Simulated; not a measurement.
B20 (FeSi-type) RuSi, treated with PBEsol (PAW).

Numerical settings: plane-wave cutoff 520 eV, 8×8×8 k mesh, Fermi–Dirac smearing 0.01 eV, no spin polarisation, scalar-relativistic PAW data made under PBE.

Cell (measured lattice):

```cif
data_Ru4Si4
_chemical_formula_sum 'Si4 Ru4'
_space_group_name_H-M_alt 'P 1'
_space_group_IT_number 1
_cell_length_a 4.70590
_cell_length_b 4.70590
_cell_length_c 4.70590
_cell_angle_alpha 90.000
_cell_angle_beta 90.000
_cell_angle_gamma 90.000
loop_
_space_group_symop_operation_xyz
  'x, y, z'
loop_
_atom_site_label
_atom_site_type_symbol
_atom_site_fract_x
_atom_site_fract_y
_atom_site_fract_z
_atom_site_occupancy
Si1 Si 0.16212 0.33788 0.66212 1
Si2 Si 0.66212 0.16212 0.33788 1
Si3 Si 0.83788 0.83788 0.83788 1
Si4 Si 0.33788 0.66212 0.16212 1
Ru1 Ru 0.86987 0.63013 0.36987 1
Ru2 Ru 0.36987 0.86987 0.63013 1
Ru3 Ru 0.13013 0.13013 0.13013 1
Ru4 Ru 0.63013 0.36987 0.86987 1
```

Q: What does this level give for the band gap, smallest direct gap on the k points sampled and Γ–Γ gap?

A: 
band gap: 0.22 eV
smallest direct gap on the k points sampled: 0.33 eV
Γ–Γ gap: 1.34 eV

Measured, for comparison: band gap 0.28 ± 0.03 eV (temperature not stated, no zero-point or thermal correction, resistivity; middle of the range; as tabulated in Tomczak (2018), arXiv:1802.07220).

Note: cell and atoms aren't relaxed at this level (pressure -2.3 GPa).

Spin–orbit coupling is not included.

The program is a quantum-chemistry and plane-wave code.
